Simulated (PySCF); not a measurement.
**C4H4 (SMILES C#CC=C): revPBE/cc-pVDZ**

Aim: the energy change on altering one bond length of C4H4 at revPBE/cc-pVDZ, from 2 runs. 

The calculation is run with PySCF 2.14.0.

1 further run of the same task is left out (set aside as unsound or not needed).

**What was measured.**

NIST CCCBDB quotes, for the gas: dipole moment 0.22 D.

The runs below are set against these values where they give the same quantity.

## (1) The structure to begin with

C4H4: 8 atoms, total charge 0, spin state singlet. As SMILES, `C#CC=C`. Geometry: relaxed at PBE0-D4/def2-TZVP.

Bond lengths: C1–C2 1.203 Å, C2–C3 1.418 Å, C3–C4 1.332 Å, C1–H5 1.064 Å, C3–H6 1.087 Å, C4–H7 1.083 Å, C4–H8 1.083 Å. Angles: C1–C2–C3 178.4°, C2–C3–C4 124.2°, C2–C1–H5 179.5°, C2–C3–H6 116.0°, C4–C3–H6 119.8°, C3–C4–H7 120.7°, C3–C4–H8 121.4°, H7–C4–H8 117.8°.

## (2) A single-point energy at revPBE/cc-pVDZ

File input.py:

```python
from pyscf import gto, dft

mol = gto.M(
    atom='''
C   -1.091410   1.580200  -0.894340
C   -0.344360   0.836000  -0.315100
C    0.557310  -0.009980   0.378930
C    0.447630  -1.336260   0.433930
H   -1.757270   2.231190  -1.409380
H    1.379720   0.485740   0.888310
H    1.169620  -1.929270   0.981270
H   -0.361240  -1.857610  -0.063610
''',
    max_memory=1860,
    spin=0,
    verbose=3,
    basis='cc-pvdz',
)

mf = dft.RKS(mol, xc='revpbe')
mf.conv_tol = 1e-10
mf.grids.level = 5
mf.kernel()
if not mf.converged:
    mf = mf.newton().run(mf.mo_coeff, mf.mo_occ)

e_tot = mf.e_tot
print('E = %.10f Eh' % e_tot)
```

Run with:

```console
$ OMP_NUM_THREADS=1 python input.py
```

Standard output:

```text
converged SCF energy = -154.700959749761
E = -154.7009597498 Eh
```

Run time: 13 s. Hardware: 1 thread of Arm Neoverse V2, shared host; peak memory 0.38 GiB.

## (3) The distorted shape

File geometry.xyz:

```xyz
8

C     -0.991517     1.482537    -0.817073
C     -0.244467     0.738337    -0.237833
C      0.657203    -0.107643     0.456197
C      0.547523    -1.433923     0.511197
H     -1.757270     2.231190    -1.409380
H      1.479613     0.388077     0.965577
H      1.269513    -2.026933     1.058537
H     -0.261347    -1.955273     0.013657
```

File calc.py:

```python
from pyscf import gto, dft

mol = gto.Mole()
mol.atom = 'geometry.xyz'
mol.verbose = 4
mol.spin = 0
mol.basis = 'cc-pvdz'
mol.max_memory = 1860
mol.build()

ks = dft.RKS(mol, xc='revpbe')
ks.conv_tol = 1e-10
ks.grids.level = 5
ks.kernel()
if not ks.converged:
    ks = ks.newton().run(ks.mo_coeff, ks.mo_occ)

etot = ks.e_tot
print('Final energy', etot)
```

Run with:

```console
$ OMP_NUM_THREADS=1 python calc.py
```

Standard output:

```text
PySCF version 2.14.0

[INPUT] num. atoms = 8
[INPUT] num. electrons = 28
[INPUT] charge = 0
[INPUT] spin (= nelec alpha-beta = 2S) = 0
[INPUT] symmetry False subgroup None
[INPUT] Mole.unit = angstrom
[INPUT] Symbol           X                Y                Z      unit          X                Y                Z       unit  Magmom
[INPUT]  1 C     -0.991517000000   1.482537000000  -0.817073000000 AA   -1.873695577850   2.801588899534  -1.544044193777 Bohr   0.0
[INPUT]  2 C     -0.244467000000   0.738337000000  -0.237833000000 AA   -0.461975676494   1.395254717633  -0.449439233384 Bohr   0.0
[INPUT]  3 C      0.657203000000  -0.107643000000   0.456197000000 AA    1.241933678243  -0.203415789227   0.862087388848 Bohr   0.0
[INPUT]  4 C      0.547523000000  -1.433923000000   0.511197000000 AA    1.034668516900  -2.709721753715   0.966022325699 Bohr   0.0
[INPUT]  5 H     -1.757270000000   2.231190000000  -1.409380000000 AA   -3.320759026914   4.216338031868  -2.663342205440 Bohr   0.0
[INPUT]  6 H      1.479613000000   0.388077000000   0.965577000000 AA    2.796063340346   0.733359245243   1.824676082179 Bohr   0.0
[INPUT]  7 H      1.269513000000  -2.026933000000   1.058537000000 AA    2.399031881575  -3.830348242843   2.000345022719 Bohr   0.0
[INPUT]  8 H     -0.261347000000  -1.955273000000   0.013657000000 AA   -0.493874253477  -3.694930468757   0.025807989683 Bohr   0.0

nuclear repulsion = 89.8998170084488
number of shells = 32
number of NR pGTOs = 132
number of NR cGTOs = 76
basis = cc-pvdz
ecp = {}

******** <class 'pyscf.dft.rks.RKS'> ********
method = RKS
initial guess = minao
damping factor = 0
level_shift factor = 0
DIIS = <class 'pyscf.scf.diis.CDIIS'>
diis_start_cycle = 1
diis_space = 8
diis_damp = 0
SCF conv_tol = 1e-10
SCF conv_tol_grad = None
SCF max_cycles = 50
direct_scf = True
direct_scf_tol = 1e-13
XC library pyscf.dft.libxc version 7.0.0
    S. Lehtola, C. Steigemann, M. J.T. Oliveira, and M. A.L. Marques.,  SoftwareX 7, 1–5 (2018)
XC functionals = revpbe
    Y. Zhang and W. Yang.,  Phys. Rev. Lett. 80, 890 (1998)
    J. P. Perdew, K. Burke, and M. Ernzerhof.,  Phys. Rev. Lett. 77, 3865 (1996)
    J. P. Perdew, K. Burke, and M. Ernzerhof.,  Phys. Rev. Lett. 78, 1396 (1997)
radial grids:
    Treutler-Ahlrichs [JCP 102, 346 (1995); DOI:10.1063/1.469408] (M4) radial grids

becke partition: Becke, JCP 88, 2547 (1988); DOI:10.1063/1.454033
pruning grids: <function nwchem_prune>
grids dens level: 5
symmetrized grids: False
atomic radii adjust function: <function treutler_atomic_radii_adjust>
small_rho_cutoff = 0
Set gradient conv threshold to 1e-05
Initial guess from minao.
tot grids = 266072
init E= -154.994103729053
  HOMO = -0.296392551800321  LUMO = -0.123988002511222  gap/eV = 4.69137
cycle= 1 E= -154.636214629977  delta_E= 0.358  |g|= 0.413  |ddm|= 3.25
  HOMO = -0.142389105087729  LUMO = 0.00470390947533028  gap/eV = 4.00260
cycle= 2 E= -154.600594895573  delta_E= 0.0356  |g|= 0.537  |ddm|= 1.02
  HOMO = -0.214182413577209  LUMO = -0.0588299593862196  gap/eV = 4.22736
cycle= 3 E= -154.675943667459  delta_E= -0.0753  |g|= 0.223  |ddm|= 0.648
  HOMO = -0.217662059091776  LUMO = -0.0587082665771219  gap/eV = 4.32535
cycle= 4 E= -154.689340159607  delta_E= -0.0134  |g|= 0.0284  |ddm|= 0.196
  HOMO = -0.216365159350761  LUMO = -0.0582120178287404  gap/eV = 4.30357
cycle= 5 E= -154.689546359272  delta_E= -0.000206  |g|= 0.0092  |ddm|= 0.0372
  HOMO = -0.216436871365373  LUMO = -0.0577983746884869  gap/eV = 4.31677
cycle= 6 E= -154.689566700529  delta_E= -2.03e-05  |g|= 0.00466  |ddm|= 0.0143
  HOMO = -0.216476234073265  LUMO = -0.0579600477142796  gap/eV = 4.31345
cycle= 7 E= -154.689572036833  delta_E= -5.34e-06  |g|= 0.00206  |ddm|= 0.00552
  HOMO = -0.216511664388213  LUMO = -0.058014048942951  gap/eV = 4.31294
cycle= 8 E= -154.68957324018  delta_E= -1.2e-06  |g|= 0.000275  |ddm|= 0.00194
  HOMO = -0.21651216964221  LUMO = -0.0580135983692185  gap/eV = 4.31297
cycle= 9 E= -154.689573261791  delta_E= -2.16e-08  |g|= 3.98e-05  |ddm|= 0.000307
  HOMO = -0.216512262759604  LUMO = -0.0580140493187384  gap/eV = 4.31296
cycle= 10 E= -154.689573262283  delta_E= -4.93e-10  |g|= 4.03e-06  |ddm|= 6.11e-05
  HOMO = -0.216512506149275  LUMO = -0.0580144132798948  gap/eV = 4.31295
cycle= 11 E= -154.689573262288  delta_E= -5e-12  |g|= 1.22e-06  |ddm|= 6.59e-06
  HOMO = -0.216512261954744  LUMO = -0.0580141452217577  gap/eV = 4.31295
Extra cycle  E= -154.689573262288  delta_E= 3.98e-13  |g|= 2.33e-06  |ddm|= 3e-06
converged SCF energy = -154.689573262288
Final energy -154.68957326228787
```

It took 13 s on 1 thread of Arm Neoverse V2, shared host; peak memory 0.38 GiB.

## (4) Outcome

At revPBE/cc-pVDZ:

```
                                                         quantity          value
                                        first shape: total energy  -154.70096 Eh
                                       first shape: dipole moment         0.34 D
                                         first shape: HOMO energy       -5.92 eV
                                         first shape: LUMO energy       -1.61 eV
                                       first shape: HOMO–LUMO gap        4.31 eV
                                    distorted shape: total energy  -154.68957 Eh
                                   distorted shape: dipole moment         0.18 D
                                     distorted shape: HOMO energy       -5.89 eV
                                     distorted shape: LUMO energy       -1.58 eV
                                   distorted shape: HOMO–LUMO gap        4.31 eV
energy change with the C1–H5 bond stretched from 1.064 to 1.224 Å       0.310 eV
```

With the C1–H5 bond stretched from 1.064 to 1.224 Å the energy rises by 0.31 eV (7.1 kcal/mol). The first shape isn't relaxed at this level, so the change isn't measured from a minimum. Mulliken charges (first shape) run from -0.40 on C1 to +0.49 on C2. The measured dipole moment is 0.22 D (NIST CCCBDB); the computed value is 0.12 D (54 %) too high.
